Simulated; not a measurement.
# C2H5NO: a spread of methods and bases

How do the results and run time of C2H5NO respond when the settings are drawn wide?

Computed with an electronic-structure code, Gaussian basis. Level: the settings change from run to run.

**1. The geometry**

An earlier PBE0-D4 in a triple-zeta def2 set relaxation fixed the geometry.

SMILES `CC(=N)O`, 9 atoms, charge 0, spin multiplicity 1.

Atoms are counted from 1 here; the program's logs count them from 0.

Bond lengths: C1–C2 1.493 Å, C1–H5 1.092 Å, C1–H6 1.092 Å, C1–H7 1.088 Å, C2–N3 1.263 Å, C2–O4 1.346 Å, N3–H8 1.014 Å, O4–H9 0.967 Å. Angles: C2–C1–H5 109.8°, C2–C1–H6 109.8°, C2–C1–H7 111.1°, H5–C1–H6 107.2°, H5–C1–H7 109.4°, H6–C1–H7 109.4°, C1–C2–N3 129.2°, C1–C2–O4 111.4°, N3–C2–O4 119.4°, C2–N3–H8 111.4°, C2–O4–H9 106.0°.

Geometry (Å):

```xyz
9
C2H5NO
C     0.07945    0.70668   -0.76032
C    -0.07609   -0.29357    0.33700
N     0.75000   -1.15181    0.75813
O    -1.29098   -0.20878    0.90964
H    -0.68654    0.54309   -1.52137
H    -0.06632    1.71458   -0.36594
H     1.06419    0.63695   -1.21835
H     1.62212   -1.10945    0.24241
H    -1.30733   -0.88399    1.60179
```

**2. B3LYP/cc-pVTZ**

Set apart from the defaults: charge -1, multiplicity 2, restricted open-shell orbitals, atoms shaken by 0.03 Å, the search for lower states set to light.

in.yaml

```yaml
crystal:
  periodic: [false, false, false]
  atoms:
    - {symbol: C, position_ang: [0.062744, 0.704382, -0.750747]}
    - {symbol: C, position_ang: [-0.076043, -0.315558, 0.320087]}
    - {symbol: N, position_ang: [0.687483, -1.118814, 0.736805]}
    - {symbol: O, position_ang: [-1.256514, -0.168927, 0.915249]}
    - {symbol: H, position_ang: [-0.698013, 0.527763, -1.545726]}
    - {symbol: H, position_ang: [-0.018573, 1.697729, -0.354237]}
    - {symbol: H, position_ang: [1.113104, 0.645508, -1.238880]}
    - {symbol: H, position_ang: [1.594388, -1.130814, 0.216031]}
    - {symbol: H, position_ang: [-1.303034, -0.879023, 1.595108]}
basis:
  gaussian: {orbitals: cc-pVTZ}
total_charge: -1
magnetization: {spin_polarized: false, initial_magnetization: 1}
hamiltonian: {xc: {name: B3LYP}}
scf: {lower_state_search: light}
output: {forces: true}
```

Started as:

```
dft run in.yaml --threads 2 --pin off --events-out ev --progress --plain --max-ram 4352MiB
```

The program printed, shortened:

```text
Functional definition: B3LYP
  name "B3LYP"
  cite "Stephens, Devlin, Chabalowski & Frisch, J. Phys. Chem. 98, 11623 (1994) doi:10.1021/j100096a001"
  cite "Becke, Phys. Rev. A 38, 3098 (1988) doi:10.1103/PhysRevA.38.3098"
  cite "Lee, Yang & Parr, Phys. Rev. B 37, 785 (1988) doi:10.1103/PhysRevB.37.785"
  cite "Vosko, Wilk & Nusair, Can. J. Phys. 58, 1200 (1980) doi:10.1139/p80-159"
[...]
970 factors; their error is unknown
[...]
mean field -5692.12483155 eV, -209.1817292987 hartree, gradient 1.0e-5 eV, S^2 0.750000; 7 other end points of the search recorded, 0 dependent functions left out
[...]
reference -5692.12510428 eV, -209.1817393212 hartree; 17, 16 occupied and 173, 174 virtual orbitals, 970 factors
Total energy: -5692.12510428 eV, -209.1817393212 hartree
Atom 0 at     0.062744     0.704382    -0.750747 Å, force     1.473530    -0.594036    -1.871973 eV/Å
Atom 1 at    -0.076043    -0.315558     0.320087 Å, force    -3.500067     4.733088    -2.170684 eV/Å
Atom 2 at     0.687483    -1.118814     0.736805 Å, force     5.725629    -5.357213     2.002077 eV/Å
Atom 3 at    -1.256514    -0.168927     0.915249 Å, force    -2.080657     0.469556     0.444739 eV/Å
Atom 4 at    -0.698013     0.527763    -1.545726 Å, force     0.255325     0.235321     0.336748 eV/Å
Atom 5 at    -0.018573     1.697729    -0.354237 Å, force    -0.337284     0.740764     0.314939 eV/Å
Atom 6 at     1.113104     0.645508    -1.238880 Å, force    -0.980267    -0.125293     0.443300 eV/Å
Atom 7 at     1.594388    -1.130814     0.216031 Å, force    -0.384227     0.157902     0.070616 eV/Å
Atom 8 at    -1.303034    -0.879023     1.595108 Å, force    -0.171981    -0.260089     0.430237 eV/Å
Dipole moment:    -0.226278    -0.025510     0.148453 e Å
```

It took 10 s on 2 threads of Arm Neoverse V1, shared host.

Largest force 8.093 eV/Å.

**3. B2PLYP/def2-SVP**

Options: high accuracy.

in.yaml

```yaml
crystal:
  periodic: [false, false, false]
  atoms:
    - {symbol: C, position_ang: [0.079451, 0.706682, -0.760317]}
    - {symbol: C, position_ang: [-0.076088, -0.293570, 0.337003]}
    - {symbol: N, position_ang: [0.749996, -1.151809, 0.758126]}
    - {symbol: O, position_ang: [-1.290979, -0.208779, 0.909636]}
    - {symbol: H, position_ang: [-0.686538, 0.543091, -1.521366]}
    - {symbol: H, position_ang: [-0.066322, 1.714579, -0.365939]}
    - {symbol: H, position_ang: [1.064190, 0.636948, -1.218351]}
    - {symbol: H, position_ang: [1.622116, -1.109447, 0.242415]}
    - {symbol: H, position_ang: [-1.307327, -0.883994, 1.601794]}
basis:
  gaussian: {orbitals: def2-SVP}
hamiltonian: {xc: {name: B2PLYP}}
accuracy: high
output: {forces: true}
```

Same command.

The program printed, shortened:

```text
Functional definition: B2PLYP
  name "B2PLYP"
  cite "Grimme, J. Chem. Phys. 124, 034108 (2006) doi:10.1063/1.2148954"
  cite "Becke, Phys. Rev. A 38, 3098 (1988) doi:10.1103/PhysRevA.38.3098"
  cite "Lee, Yang & Parr, Phys. Rev. B 37, 785 (1988) doi:10.1103/PhysRevB.37.785"
[...]
1962 factors; integrals over basis functions are off by at most 3.3e-9 eV
[...]
mean field -5676.90487904 eV, -208.6224063604 hartree, gradient 4.4e-8 eV, S^2 0.000000; 0 other end points of the search recorded, 0 dependent functions left out
4 core orbitals not correlated: weight in the atoms' cores, before any rotation towards them, 1.000 or more for the frozen orbitals, at most 0.000 for the correlated occupied ones
reference -5676.90490157 eV, -208.6224071883 hartree; 12, 12 occupied and 65, 65 virtual orbitals, 1962 factors
second order -20.72114681 eV of doubles, -0.00000000 eV of singles
[...]
Total energy: -5682.49961121 eV, -208.8280089753 hartree
Atom 0 at     0.079451     0.706682    -0.760317 Å, force     0.003183     0.044180    -0.047563 eV/Å
Atom 1 at    -0.076088    -0.293570     0.337003 Å, force    -0.233693     0.159322    -0.032429 eV/Å
Atom 2 at     0.749996    -1.151809     0.758126 Å, force     0.258557    -0.458813     0.323662 eV/Å
Atom 3 at    -1.290979    -0.208779     0.909636 Å, force    -0.282457     0.180082    -0.029896 eV/Å
Atom 4 at    -0.686538     0.543091    -1.521366 Å, force    -0.175720    -0.030102    -0.170301 eV/Å
Atom 5 at    -0.066322     1.714579    -0.365939 Å, force    -0.038517     0.227888     0.085150 eV/Å
Atom 6 at     1.064190     0.636948    -1.218351 Å, force     0.242518    -0.006373    -0.124046 eV/Å
Atom 7 at     1.622116    -1.109447     0.242415 Å, force     0.200542     0.004932    -0.113266 eV/Å
Atom 8 at    -1.307327    -0.883994     1.601794 Å, force     0.025587    -0.121117     0.108690 eV/Å
Dipole moment:     0.084782     0.170972    -0.219465 e Å
```

It took 11 s on 2 threads of Arm Neoverse V1, shared host.

Largest force 0.618 eV/Å, dipole 1.40 D.

**4. B2GP-PLYP/def2-mTZVP**

Set apart from the defaults: coordinates scaled by 1.25, a grid of angular degree 47.

in.yaml

```yaml
crystal:
  periodic: [false, false, false]
  atoms:
    - {symbol: C, position_ang: [0.099313, 0.883352, -0.950396]}
    - {symbol: C, position_ang: [-0.095110, -0.366962, 0.421254]}
    - {symbol: N, position_ang: [0.937495, -1.439761, 0.947658]}
    - {symbol: O, position_ang: [-1.613723, -0.260974, 1.137045]}
    - {symbol: H, position_ang: [-0.858172, 0.678863, -1.901708]}
    - {symbol: H, position_ang: [-0.082903, 2.143224, -0.457424]}
    - {symbol: H, position_ang: [1.330238, 0.796185, -1.522939]}
    - {symbol: H, position_ang: [2.027645, -1.386809, 0.303018]}
    - {symbol: H, position_ang: [-1.634159, -1.104993, 2.002242]}
basis:
  gaussian: {orbitals: def2-mTZVP, final_grid: {core_spheres: 20, valence_spheres: 16, degree: 47}}
hamiltonian: {xc: {name: B2GP-PLYP}}
output: {forces: true}
```

Launched as before.

The program printed, shortened:

```text
Functional definition: B2GP-PLYP
  name "B2GP-PLYP"
  cite "Karton, Tarnopolsky, Lamère, Schatz & Martin, J. Phys. Chem. A 112, 12868 (2008) doi:10.1021/jp801805p"
  cite "Becke, Phys. Rev. A 38, 3098 (1988) doi:10.1103/PhysRevA.38.3098"
  cite "Lee, Yang & Parr, Phys. Rev. B 37, 785 (1988) doi:10.1103/PhysRevB.37.785"
[...]
897 factors; integrals over basis functions are off by at most 1.1e-3 eV
[...]
mean field -5669.94630040 eV, -208.3666833121 hartree, gradient 4.6e-6 eV, S^2 0.000000; 0 other end points of the search recorded, 0 dependent functions left out; unrestricted orbitals would lower it
4 core orbitals not correlated: weight in the atoms' cores, before any rotation towards them, 1.000 or more for the frozen orbitals, at most 0.000 for the correlated occupied ones
reference -5669.94642317 eV, -208.3666878240 hartree; 12, 12 occupied and 80, 80 virtual orbitals, 897 factors
[...]
Total energy: -5678.54880352 eV, -208.6828194709 hartree
Atom 0 at     0.099313     0.883352    -0.950396 Å, force    -0.490732     0.698750    -0.445974 eV/Å
Atom 1 at    -0.095110    -0.366962     0.421254 Å, force     2.144363    -2.441716     1.309262 eV/Å
Atom 2 at     0.937495    -1.439761     0.947658 Å, force    -2.122990     5.233057    -4.147915 eV/Å
Atom 3 at    -1.613723    -0.260974     1.137045 Å, force     4.579241    -3.811994     1.375848 eV/Å
Atom 4 at    -0.858172     0.678863    -1.901708 Å, force     3.251989     0.536617     3.359386 eV/Å
Atom 5 at    -0.082903     2.143224    -0.457424 Å, force     0.633723    -4.409679    -1.518331 eV/Å
Atom 6 at     1.330238     0.796185    -1.522939 Å, force    -4.201302     0.082978     2.171798 eV/Å
Atom 7 at     2.027645    -1.386809     0.303018 Å, force    -4.389449     0.446988     1.927378 eV/Å
Atom 8 at    -1.634159    -1.104993     2.002242 Å, force     0.595156     3.664998    -4.031453 eV/Å
Dipole moment:     0.192630     0.198177    -0.305331 e Å
```

Wall time 7.5 s (2 threads of Arm Neoverse V1, shared host).

Largest force 7.007 eV/Å, dipole 1.98 D.

**5. wPBEh/aug-cc-pVTZ**

This run has relativity set to none, high accuracy.

in.yaml

```yaml
crystal:
  periodic: [false, false, false]
  atoms:
    - {symbol: C, position_ang: [0.079451, 0.706682, -0.760317]}
    - {symbol: C, position_ang: [-0.076088, -0.293570, 0.337003]}
    - {symbol: N, position_ang: [0.749996, -1.151809, 0.758126]}
    - {symbol: O, position_ang: [-1.290979, -0.208779, 0.909636]}
    - {symbol: H, position_ang: [-0.686538, 0.543091, -1.521366]}
    - {symbol: H, position_ang: [-0.066322, 1.714579, -0.365939]}
    - {symbol: H, position_ang: [1.064190, 0.636948, -1.218351]}
    - {symbol: H, position_ang: [1.622116, -1.109447, 0.242415]}
    - {symbol: H, position_ang: [-1.307327, -0.883994, 1.601794]}
basis:
  gaussian: {orbitals: aug-cc-pVTZ}
hamiltonian: {xc: {name: wPBEh}, pseudopotentials: {relativity: none}}
accuracy: high
```

The command is unchanged.

The program printed, shortened:

```text
Functional definition: wPBEh
  name "wPBEh"
  cite "Heyd, Scuseria & Ernzerhof, J. Chem. Phys. 118, 8207 (2003) doi:10.1063/1.1564060"
  cite "Krukau, Vydrov, Izmaylov & Scuseria, J. Chem. Phys. 125, 224106 (2006) doi:10.1063/1.2404663"
  cite "Heyd & Scuseria, J. Chem. Phys. 120, 7274 (2004) doi:10.1063/1.1668634"
  cite "Ernzerhof & Perdew, J. Chem. Phys. 109, 3313 (1998) doi:10.1063/1.476928"
  cite "Perdew, Burke & Ernzerhof, Phys. Rev. Lett. 77, 3865 (1996) doi:10.1103/PhysRevLett.77.3865"
  parent pbe
[...]
4578 factors; integrals over basis functions are off by at most 3.2e-9 eV
141 factors; integrals over basis functions are off by at most 2.6e-9 eV
[...]
mean field -5688.88598973 eV, -209.0627040571 hartree, gradient 3.6e-8 eV, S^2 0.000000; 0 other end points of the search recorded, 0 dependent functions left out
reference -5688.88599512 eV, -209.0627042552 hartree; 16, 16 occupied and 283, 283 virtual orbitals, 4578 factors
Total energy: -5688.88599512 eV, -209.0627042552 hartree
```

Wall time 42 s (2 threads of Arm Neoverse V1, shared host); peak memory 2.8 GiB.

(Part 1 of 2 ends here.)
